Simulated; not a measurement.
# H2O (triplet): one geometry, many settings at distance H1–H2 along a hydrogen transfer = 1.174 Å

Aim: run H2O (triplet) at one geometry under a spread of methods and options, and see what each costs and gives.

Computed with an electronic-structure code, Gaussian basis. Level: the settings change from run to run.

10 further runs of the same task are left out: 1 for a mislabelled method, 6 that didn't finish, 3 set aside as unsound or not needed.

### Step 1. The geometry

The geometry derives from fragments relaxed apart (PBE0/def2-TZVP) and kept rigid, so it is no stationary point. A hydrogen atom is moved between rigid fragments.

3 atoms, charge 0, spin multiplicity 3.

Atoms are counted from 1 here; the program's logs count them from 0.

Bond lengths: H2–O3 1.062 Å.

### Step 2. CASCI(4,7)/6-31G

The input, in.yaml:

```yaml
crystal:
  periodic: [false, false, false]
  atoms:
    - {symbol: H, position_ang: [0.000000, 0.000000, -1.136667]}
    - {symbol: H, position_ang: [0.000000, 0.000000, 0.037333]}
    - {symbol: O, position_ang: [0.000000, 0.000000, 1.099333]}
basis:
  gaussian: {orbitals: 6-31G}
magnetization: {spin_polarized: false, initial_magnetization: 2}
hamiltonian: {pseudopotentials: {relativity: scalar}}
correlation: {active_space: {window: {electrons: 4, orbitals: 7}, fixed_orbitals: true}}
scf: {lower_state_search: off}
```

Run with:

```console
$ dft run in.yaml --threads 1 --pin off --events-out ev --progress --plain --max-ram 2393MiB
```

The log of the run:

```text
Functional definition: HF
  name "HF"
  cite "Fock, Z. Phys. 61, 126 (1930) doi:10.1007/BF01340294"
  parent pbe
  exchange = exact_x
  correlation = 0
these checks for a lower state are left out or cut short: stability, starts, cluster_reference, orbital_swaps, neighbouring_geometries, increment
139 factors; integrals over basis functions are off by at most 5.4e-4 eV
mean field evaluation 1: about -2064.2271 eV, gradient 1.2e1 eV
mean field evaluation 2: about -2064.2286 eV, gradient 1.2e1 eV
mean field evaluation 4: about -2064.9020 eV, gradient 2.5e0 eV
mean field evaluation 8: about -2064.9437 eV, gradient 3.9e-4 eV
mean field -2064.94367591 eV, -75.8852804207 hartree, gradient 7.7e-7 eV, S^2 2.000000; 0 other end points of the search recorded, 0 dependent functions left out
reference -2064.94367591 eV, -75.8852804207 hartree; 6, 4 occupied and 7, 9 virtual orbitals, 139 factors
state -2065.27984486 eV, -75.8976344016 hartree
Total energy: -2065.27984486 eV, -75.8976344016 hartree
Relativity: scalar
Checks for a lower state left out: stability, starts, cluster_reference, orbital_swaps, neighbouring_geometries, increment
```

It took 0.06 s on 1 thread of Arm Neoverse V1, shared host.

From the report: 88 determinants; active occupations 1.99, 1.00, 1.00, 0.01, 0.00, 0.00, 0.00.

### Step 3. MRCISD+Q(relaxed)(4,7)/6-31G

in.yaml: that of step 2 with these lines changed.

```diff
@@ -9,4 +9,3 @@
 magnetization: {spin_polarized: false, initial_magnetization: 2}
-hamiltonian: {pseudopotentials: {relativity: scalar}}
-correlation: {active_space: {window: {electrons: 4, orbitals: 7}, fixed_orbitals: true}}
+correlation: {method: fic_mrcisd_q_relaxed, electrons: all, active_space: {window: {electrons: 4, orbitals: 7}, states: [{multiplicity: 3, weights: [0.5, 0.5, 0.5]}, {multiplicity: 5, weights: [1]}], root: 2}}
 scf: {lower_state_search: off}
```

Launched as before.

The log of the run:

```text
Functional definition: HF
  name "HF"
  cite "Fock, Z. Phys. 61, 126 (1930) doi:10.1007/BF01340294"
  parent pbe
  exchange = exact_x
  correlation = 0
these checks for a lower state are left out or cut short: stability, starts, cluster_reference, orbital_swaps, neighbouring_geometries, increment
210 factors; integrals over basis functions are off by at most 2.4e-8 eV
mean field evaluation 1: about -2062.8946 eV, gradient 1.2e1 eV
mean field evaluation 2: about -2062.8962 eV, gradient 1.2e1 eV
mean field evaluation 4: about -2063.5698 eV, gradient 2.5e0 eV
mean field evaluation 8: about -2063.6113 eV, gradient 3.8e-4 eV
mean field -2063.61130895 eV, -75.8363168377 hartree, gradient 7.7e-7 eV, S^2 2.000000; 0 other end points of the search recorded, 0 dependent functions left out
reference -2063.61130895 eV, -75.8363168377 hartree; 6, 4 occupied and 7, 9 virtual orbitals, 210 factors
state -2063.98189333 eV, -75.8499355628 hartree
state -2063.98189333 eV, -75.8499355628 hartree
state -2061.56914439 eV, -75.7612686744 hartree
contracted CI cycle   1: correlation 0.00000000 eV, 0.0000000000 hartree, residual 1.46e1 eV
contracted CI cycle   2: correlation -2.38986337 eV, -0.0878258590 hartree, residual 3.11e0 eV
contracted CI cycle   3: correlation -2.56155662 eV, -0.0941354693 hartree, residual 1.30e0 eV
contracted CI cycle   4: correlation -2.59184955 eV, -0.0952487140 hartree, residual 6.26e-1 eV
contracted CI cycle   5: correlation -2.59857273 eV, -0.0954957865 hartree, residual 3.27e-1 eV
contracted CI cycle   6: correlation -2.60029991 eV, -0.0955592593 hartree, residual 1.19e-1 eV
contracted CI cycle   7: correlation -2.60051841 eV, -0.0955672890 hartree, residual 4.04e-2 eV
contracted CI cycle   8: correlation -2.60053946 eV, -0.0955680625 hartree, residual 1.26e-2 eV
contracted CI cycle   9: correlation -2.60054162 eV, -0.0955681417 hartree, residual 4.20e-3 eV
contracted CI cycle  10: correlation -2.60054182 eV, -0.0955681492 hartree, residual 1.29e-3 eV
contracted CI cycle  11: correlation -2.60054184 eV, -0.0955681499 hartree, residual 4.48e-4 eV
contracted CI cycle   1: correlation 0.00000000 eV, 0.0000000000 hartree, residual 1.46e1 eV
contracted CI cycle   2: correlation -2.38986337 eV, -0.0878258590 hartree, residual 3.11e0 eV
contracted CI cycle   3: correlation -2.56155662 eV, -0.0941354693 hartree, residual 1.30e0 eV
contracted CI cycle   4: correlation -2.59184955 eV, -0.0952487140 hartree, residual 6.26e-1 eV
contracted CI cycle   5: correlation -2.59857273 eV, -0.0954957865 hartree, residual 3.27e-1 eV
contracted CI cycle   6: correlation -2.60029991 eV, -0.0955592593 hartree, residual 1.19e-1 eV
contracted CI cycle   7: correlation -2.60051841 eV, -0.0955672890 hartree, residual 4.04e-2 eV
contracted CI cycle   8: correlation -2.60053946 eV, -0.0955680625 hartree, residual 1.26e-2 eV
contracted CI cycle   9: correlation -2.60054162 eV, -0.0955681417 hartree, residual 4.20e-3 eV
contracted CI cycle  10: correlation -2.60054182 eV, -0.0955681492 hartree, residual 1.29e-3 eV
contracted CI cycle  11: correlation -2.60054184 eV, -0.0955681499 hartree, residual 4.48e-4 eV
state -2063.98189333 eV, -75.8499355628 hartree; corrected -2066.74199805 eV, -75.9513675402 hartree
state -2063.98189333 eV, -75.8499355628 hartree; corrected -2066.74199805 eV, -75.9513675402 hartree
contracted CI cycle   1: correlation 0.00000000 eV, 0.0000000000 hartree, residual 1.33e1 eV
contracted CI cycle   2: correlation -1.91844454 eV, -0.0705015367 hartree, residual 2.62e0 eV
contracted CI cycle   3: correlation -2.00271004 eV, -0.0735982365 hartree, residual 1.17e0 eV
contracted CI cycle   4: correlation -2.01916688 eV, -0.0742030141 hartree, residual 3.36e-1 eV
contracted CI cycle   5: correlation -2.02049648 eV, -0.0742518760 hartree, residual 8.76e-2 eV
contracted CI cycle   6: correlation -2.02058314 eV, -0.0742550607 hartree, residual 1.97e-2 eV
contracted CI cycle   7: correlation -2.02058763 eV, -0.0742552257 hartree, residual 4.81e-3 eV
contracted CI cycle   8: correlation -2.02058791 eV, -0.0742552360 hartree, residual 1.29e-3 eV
state -2061.56914439 eV, -75.7612686744 hartree; corrected -2063.65298356 eV, -75.8378483518 hartree
state -2054.41454777 eV, -75.4983420982 hartree
contracted CI cycle   1: correlation 0.00000000 eV, 0.0000000000 hartree, residual 1.31e1 eV
contracted CI cycle   2: correlation -1.82772693 eV, -0.0671677259 hartree, residual 2.74e0 eV
contracted CI cycle   3: correlation -1.92276174 eV, -0.0706601908 hartree, residual 9.93e-1 eV
contracted CI cycle   4: correlation -1.93649661 eV, -0.0711649379 hartree, residual 3.05e-1 eV
contracted CI cycle   5: correlation -1.93783605 eV, -0.0712141614 hartree, residual 9.86e-2 eV
contracted CI cycle   6: correlation -1.93798345 eV, -0.0712195781 hartree, residual 3.34e-2 eV
contracted CI cycle   7: correlation -1.93799858 eV, -0.0712201341 hartree, residual 9.60e-3 eV
contracted CI cycle   8: correlation -1.93799999 eV, -0.0712201862 hartree, residual 2.98e-3 eV
contracted CI cycle   9: correlation -1.93800013 eV, -0.0712201910 hartree, residual 8.78e-4 eV
state -2054.41454777 eV, -75.4983420982 hartree; corrected -2056.41304725 eV, -75.5717855997 hartree
Total energy: -2063.65298356 eV, -75.8378483518 hartree
Checks for a lower state left out: stability, starts, cluster_reference, orbital_swaps, neighbouring_geometries, increment
```

Wall time 2.1 s (1 thread of Arm Neoverse V1, shared host).


### Step 4. CCSD on UHF/aug-cc-pVDZ

The input, in.yaml:

```yaml
crystal:
  periodic: [false, false, false]
  atoms:
    - {symbol: H, position_ang: [0.000000, 0.000000, -1.136667]}
    - {symbol: H, position_ang: [0.000000, 0.000000, 0.037333]}
    - {symbol: O, position_ang: [0.000000, 0.000000, 1.099333]}
basis:
  gaussian: {orbitals: aug-cc-pVDZ}
magnetization: {spin_polarized: true, initial_magnetization: 2}
correlation: {method: ccsd, electrons: all}
```

Launched as before.

The log of the run (excerpt; [...] marks lines left out):

```text
Functional definition: HF
  name "HF"
  cite "Fock, Z. Phys. 61, 126 (1930) doi:10.1007/BF01340294"
  parent pbe
[...]
387 factors; integrals over basis functions are off by at most 1.2e-3 eV
[...]
mean field -2064.88139907 eV, -75.8829917890 hartree, gradient 2.1e-6 eV, S^2 2.028525; 3 other end points of the search recorded, 0 dependent functions left out
determinant -2064.88139907 eV, -75.8829917890 hartree, with singles and doubles -2070.00723163 eV, -76.0713626612 hartree
determinant -2062.27876910 eV, -75.7873469017 hartree, with singles and doubles -2066.94305180 eV, -75.9587561295 hartree
reference -2064.88139907 eV, -75.8829917890 hartree; 6, 4 occupied and 35, 37 virtual orbitals, 387 factors
second order -4.65121429 eV of doubles, -0.00000000 eV of singles
cycle   1  -5.11864809 eV  change   -2.2e-1 eV  update   2.0e-2
[...]
cycle   9  -5.13978118 eV  change   -4.9e-6 eV  update   1.1e-5
Total energy: -2070.02118025 eV, -76.0718752635 hartree
```

Run time: 0.81 s. Hardware: 1 thread of Arm Neoverse V1, shared host.

From the report: ⟨S²⟩ of the determinant 2.029 (pure triplet: 2.00); correlation -5.1398 eV; T1 0.016; largest double amplitude 0.03.

### Step 5. MRCISD+Q(6,6)/6-31G*

The input, in.yaml:

```yaml
crystal:
  periodic: [false, false, false]
  atoms:
    - {symbol: H, position_ang: [0.000000, 0.000000, -1.136667]}
    - {symbol: H, position_ang: [0.000000, 0.000000, 0.037333]}
    - {symbol: O, position_ang: [0.000000, 0.000000, 1.099333]}
basis:
  gaussian: {orbitals: "6-31G*", fitting: {mean_field: def2-universal-jkfit}}
magnetization: {spin_polarized: false, initial_magnetization: 2}
hamiltonian: {pseudopotentials: {relativity: scalar}}
correlation: {method: fic_mrcisd_q, electrons: valence, active_space: {window: {electrons: 6, orbitals: 6}}}
```

Same command.

The log of the run (excerpt; [...] marks lines left out):

```text
Functional definition: HF
  name "HF"
  cite "Fock, Z. Phys. 61, 126 (1930) doi:10.1007/BF01340294"
  parent pbe
[...]
113 factors; integrals over basis functions are off by at most 1.0e-1 eV
[...]
mean field -2065.31211095 eV, -75.8988201586 hartree, gradient 1.4e-6 eV, S^2 2.000000; 2 other end points of the search recorded, 0 dependent functions left out
reference -2065.31211095 eV, -75.8988201586 hartree; 6, 4 occupied and 13, 15 virtual orbitals, 113 factors
state -2066.79021660 eV, -75.9531395394 hartree
contracted CI cycle   1: correlation 0.00000000 eV, 0.0000000000 hartree, residual 1.83e1 eV
contracted CI cycle   2: correlation -2.98903049 eV, -0.1098448443 hartree, residual 2.70e0 eV
contracted CI cycle   3: correlation -3.06046360 eV, -0.1124699629 hartree, residual 5.28e-1 eV
contracted CI cycle   4: correlation -3.06346441 eV, -0.1125802406 hartree, residual 1.27e-1 eV
contracted CI cycle   5: correlation -3.06365124 eV, -0.1125871066 hartree, residual 3.69e-2 eV
contracted CI cycle   6: correlation -3.06366707 eV, -0.1125876882 hartree, residual 1.17e-2 eV
contracted CI cycle   7: correlation -3.06366862 eV, -0.1125877450 hartree, residual 3.34e-3 eV
contracted CI cycle   8: correlation -3.06366874 eV, -0.1125877496 hartree, residual 9.37e-4 eV
state -2066.79021660 eV, -75.9531395394 hartree; corrected -2069.95040723 eV, -76.0692744028 hartree
Total energy: -2069.95040723 eV, -76.0692744028 hartree
Relativity: scalar
```

It took 0.78 s on 1 thread of Arm Neoverse V1, shared host.

From the report: 400 determinants; active occupations 1.99, 1.97, 1.00, 1.00, 0.03, 0.01.

### Step 6. BCCD(T)/def2-SVP

The input, in.yaml:

```yaml
crystal:
  periodic: [false, false, false]
  atoms:
    - {symbol: H, position_ang: [0.000000, 0.000000, -1.136667]}
    - {symbol: H, position_ang: [0.000000, 0.000000, 0.037333]}
    - {symbol: O, position_ang: [0.000000, 0.000000, 1.099333]}
basis:
  gaussian: {orbitals: def2-SVP}
magnetization: {spin_polarized: true, initial_magnetization: 2}
hamiltonian: {xc: {name: B3LYP}}
correlation: {method: bccd_t, electrons: outside_noble_gas}
```

Launched as before.

The log of the run (excerpt; [...] marks lines left out):

```text
Functional definition: B3LYP
  name "B3LYP"
  cite "Stephens, Devlin, Chabalowski & Frisch, J. Phys. Chem. 98, 11623 (1994) doi:10.1021/j100096a001"
  cite "Becke, Phys. Rev. A 38, 3098 (1988) doi:10.1103/PhysRevA.38.3098"
  cite "Lee, Yang & Parr, Phys. Rev. B 37, 785 (1988) doi:10.1103/PhysRevB.37.785"
  cite "Vosko, Wilk & Nusair, Can. J. Phys. 58, 1200 (1980) doi:10.1139/p80-159"
[...]
232 factors; integrals over basis functions are off by at most 1.5e-3 eV
[...]
mean field -2072.60342139 eV, -76.1667708750 hartree, gradient 5.4e-7 eV, S^2 2.008122; 0 other end points of the search recorded, 0 dependent functions left out
1 core orbitals not correlated: weight in the atoms' cores, before any rotation towards them, 1.000 or more for the frozen orbitals, at most 0.000 for the correlated occupied ones
reference -2062.50564792 eV, -75.7956845445 hartree; 5, 3 occupied and 18, 20 virtual orbitals, 232 factors
second order -4.37508682 eV of doubles, -0.14115619 eV of singles
cycle   1  -4.75094444 eV  change   -2.3e-1 eV  update   3.5e-2
[...]
cycle  10  -4.87361097 eV  change    1.2e-6 eV  update   7.3e-6
perturbative correction -0.06634711 eV, -0.0024382115 hartree
Total energy: -2067.44560600 eV, -75.9772246555 hartree
```

It took 0.75 s on 1 thread of Arm Neoverse V1, shared host.

From the report: ⟨S²⟩ of the determinant 2.008 (pure triplet: 2.00); correlation -4.9400 eV; largest double amplitude 0.05.

### Step 7. CCSD(T)/6-31G

in.yaml: that of step 6 with these lines changed.

```diff
@@ -7,5 +7,5 @@
 basis:
-  gaussian: {orbitals: def2-SVP}
+  gaussian: {orbitals: 6-31G}
 magnetization: {spin_polarized: true, initial_magnetization: 2}
-hamiltonian: {xc: {name: B3LYP}}
-correlation: {method: bccd_t, electrons: outside_noble_gas}
+hamiltonian: {xc: {name: PBE}}
+correlation: {method: ccsd_t, electrons: outside_noble_gas}
```

Launched as before.

The log of the run (excerpt; [...] marks lines left out):

```text
Functional definition: PBE
  name "PBE"
  cite "Perdew, Burke & Ernzerhof, Phys. Rev. Lett. 77, 3865 (1996) doi:10.1103/PhysRevLett.77.3865"
  parent pbe
[...]
139 factors; integrals over basis functions are off by at most 5.4e-4 eV
[...]
mean field -2071.35778518 eV, -76.1209945887 hartree, gradient 7.3e-6 eV, S^2 2.005276; 5 other end points of the search recorded, 0 dependent functions left out
1 core orbitals not correlated: weight in the atoms' cores, before any rotation towards them, 1.000 or more for the frozen orbitals, at most 0.000 for the correlated occupied ones
reference -2063.56365162 eV, -75.8345654633 hartree; 5, 3 occupied and 7, 9 virtual orbitals, 139 factors
second order -2.63080533 eV of doubles, -0.15838576 eV of singles
cycle   1  -2.91093344 eV  change   -1.2e-1 eV  update   3.5e-2
[...]
cycle   9  -3.02995760 eV  change    3.5e-6 eV  update   7.8e-6
perturbative correction -0.02711938 eV, -0.0009966187 hartree
Total energy: -2066.62072859 eV, -75.9469109699 hartree
```

Wall time 0.84 s (1 thread of Arm Neoverse V1, shared host).

From the report: ⟨S²⟩ of the determinant 2.005 (pure triplet: 2.00); correlation -3.0571 eV; T1 0.020; largest double amplitude 0.06. The orbitals are Kohn-Sham ones, so correlation energy and T1 don't compare with those on Hartree-Fock orbitals.

### Step 8. CCSDT(Q)/B on ROHF/def2-mTZVP

The input, in.yaml:

```yaml
crystal:
  periodic: [false, false, false]
  atoms:
    - {symbol: H, position_ang: [0.000000, 0.000000, -1.136667]}
    - {symbol: H, position_ang: [0.000000, 0.000000, 0.037333]}
    - {symbol: O, position_ang: [0.000000, 0.000000, 1.099333]}
basis:
  gaussian: {orbitals: def2-mTZVP}
magnetization: {spin_polarized: false, initial_magnetization: 2}
correlation: {method: ccsdt_q_b, electrons: valence}
```

The command is unchanged.

The log of the run (excerpt; [...] marks lines left out):

```text
Functional definition: HF
  name "HF"
  cite "Fock, Z. Phys. 61, 126 (1930) doi:10.1007/BF01340294"
  parent pbe
[...]
435 factors; integrals over basis functions are off by at most 2.6e-7 eV
[...]
mean field -2064.98829597 eV, -75.8869201775 hartree, gradient 2.6e-6 eV, S^2 2.000000; 3 other end points of the search recorded, 0 dependent functions left out
[...]
determinant -2064.98829597 eV, -75.8869201775 hartree, with singles and doubles -2070.11412564 eV, -76.0752909436 hartree
determinant -2062.50369210 eV, -75.7956126694 hartree, with singles and doubles -2066.86938374 eV, -75.9560488779 hartree
1 core orbitals not correlated: weight in the atoms' cores, before any rotation towards them, 1.000 or more for the frozen orbitals, at most 0.000 for the correlated occupied ones
reference -2064.98829597 eV, -75.8869201775 hartree; 5, 3 occupied and 24, 26 virtual orbitals, 435 factors
second order -4.57749249 eV of doubles, -0.12485715 eV of singles
cycle   1  -4.94399068 eV  change   -2.4e-1 eV  update   5.5e-2
[...]
cycle  15  -5.24913358 eV  change   -1.1e-7 eV  update   5.3e-7
perturbative correction -0.00668407 eV, -0.0002456349 hartree
Total energy: -2070.24411362 eV, -76.0800679135 hartree
```

Run time: 6.5 s. Hardware: 1 thread of Arm Neoverse V1, shared host.

From the report: correlation -5.2558 eV; T1 0.027; largest double amplitude 0.04.

### Step 9. CCSDT(Q)/6-31G

in.yaml: that of step 8 with these lines changed.

```diff
@@ -7,4 +7,7 @@
 basis:
-  gaussian: {orbitals: def2-mTZVP}
+  gaussian: {orbitals: 6-31G}
 magnetization: {spin_polarized: false, initial_magnetization: 2}
-correlation: {method: ccsdt_q_b, electrons: valence}
+hamiltonian: {xc: {name: B3LYP}}
+correlation: {method: ccsdt_q, electrons: all, diis_vectors: 4}
+accuracy: high
+scf: {lower_state_search: full}
```

Same command.

The log of the run (excerpt; [...] marks lines left out):

```text
Functional definition: B3LYP
  name "B3LYP"
  cite "Stephens, Devlin, Chabalowski & Frisch, J. Phys. Chem. 98, 11623 (1994) doi:10.1021/j100096a001"
  cite "Becke, Phys. Rev. A 38, 3098 (1988) doi:10.1103/PhysRevA.38.3098"
  cite "Lee, Yang & Parr, Phys. Rev. B 37, 785 (1988) doi:10.1103/PhysRevB.37.785"
  cite "Vosko, Wilk & Nusair, Can. J. Phys. 58, 1200 (1980) doi:10.1139/p80-159"
[...]
220 factors; integrals over basis functions are off by at most 3.8e-9 eV
[...]
mean field -2073.69264442 eV, -76.2067990829 hartree, gradient 1.9e-8 eV, S^2 2.000000; 4 other end points of the search recorded, 0 dependent functions left out
reference -2063.41107236 eV, -75.8289582791 hartree; 6, 4 occupied and 7, 9 virtual orbitals, 220 factors
second order -2.71864021 eV of doubles, -0.24976898 eV of singles
cycle   1  -3.09719775 eV  change   -1.2e-1 eV  update   3.9e-2
[...]
cycle  25  -3.25285207 eV  change   4.5e-11 eV  update  4.3e-10
perturbative correction -0.00686775 eV, -0.0002523852 hartree
Total energy: -2066.67079218 eV, -75.9487507729 hartree
```

Run time: 5 s. Hardware: 1 thread of Arm Neoverse V1, shared host.

From the report: correlation -3.2597 eV; T1 0.022; largest double amplitude 0.07. The orbitals are Kohn-Sham ones, so correlation energy and T1 don't compare with those on Hartree-Fock orbitals.

### Step 10. All runs side by side

Where basis and cores are those of an earlier FCI/6-31G run (-2066.6471 eV), and the state is the same kind, the miss against it is given.

```csv
level,correlated,functions,energy (eV),from FCI (meV),time
"CASCI(4,7)/6-31G (relativity set)",,13,-2065.2798,,0.06 s
"MRCISD+Q(relaxed)(4,7)/6-31G (excited root 2 of an average)",all,13,-2063.6530,,2.1 s
CCSD on UHF/aug-cc-pVDZ,all,41,-2070.0212,,0.81 s
"MRCISD+Q(6,6)/6-31G* (relativity set)",valence,19,-2069.9504,,0.78 s
BCCD(T)/def2-SVP (on B3LYP orbitals),outside noble gas,24,-2067.4456,,0.75 s
CCSD(T)/6-31G (on PBE orbitals),outside noble gas,13,-2066.6207,26.4,0.84 s
CCSDT(Q)/B on ROHF/def2-mTZVP,valence,30,-2070.2441,,6.5 s
CCSDT(Q)/6-31G (on B3LYP orbitals),all,13,-2066.6708,,5 s
```

### Step 11. Results

| quantity | value |
| --- | --- |
| runs | 8 |
| quickest | CASCI(4,7)/6-31G (relativity set), 0.06 s |
| slowest | CCSDT(Q)/B on ROHF/def2-mTZVP, 6.5 s |

**Reading.** Total energies in different bases, with other cores or another treatment of relativity can't be set against each other. CCSDT(Q)/B on ROHF/def2-mTZVP took 109 times as long as CASCI(4,7)/6-31G (relativity set); the jobs differ in more than the method. Cores frozen from Kohn-Sham orbitals shift the total energy.
